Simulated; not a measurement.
System: hcp Ru. Method: PBE-D3(BJ) (PAW).

Numerical settings: plane-wave cutoff 520 eV, 30×30×16 k mesh (along the axes of the cell as run), Fermi–Dirac smearing 0.061 eV (set by the program), no spin polarisation, scalar-relativistic PAW data made under PBE.

Computed at the level's own relaxed cell.

```yaml
crystal:
  lattice:
    - [2.69946, 0.00000, 0.00000]
    - [-1.34973, 2.33780, 0.00000]
    - [0.00000, 0.00000, 4.26067]
  atoms:
    - { symbol: Ru, position: [0.66667, 0.33333, 0.75000] }
    - { symbol: Ru, position: [0.33333, 0.66667, 0.25000] }
```

Task: Give the elastic tensor (Voigt notation, GPa, ions relaxed, in the Cartesian axes of the cell as printed).

Result: 
```
  609.9   193.2   177.1     0.0     0.0     0.0
  193.2   609.9   177.1     0.0     0.0     0.0
  177.1   177.1   689.3     0.0     0.0     0.0
    0.0     0.0     0.0   202.3     0.0     0.0
    0.0     0.0     0.0     0.0   202.3     0.0
    0.0     0.0     0.0     0.0     0.0   208.4
```

Measured, for comparison: elastic constant C11 563 GPa, elastic constant C12 188 GPa, elastic constant C44 181 GPa, elastic constant C33 624 GPa, elastic constant C13 168 GPa (temperature not stated, not corrected to a static lattice; as tabulated in Mehl and Papaconstantopoulos (1996), arXiv:mtrl-th/9602003). Computed (rounded) less measured: elastic constant C11 +8 %, elastic constant C12 +3 %, elastic constant C44 +12 %, elastic constant C33 +10 %, elastic constant C13 +5 %. A static lattice is as a rule a little smaller and stiffer than an uncorrected measurement, which would account for part of the difference in all five constants, since all are computed too high.

Note: the dispersion coefficients are held fixed in the derivatives.

Static lattice: no zero-point or thermal effects.
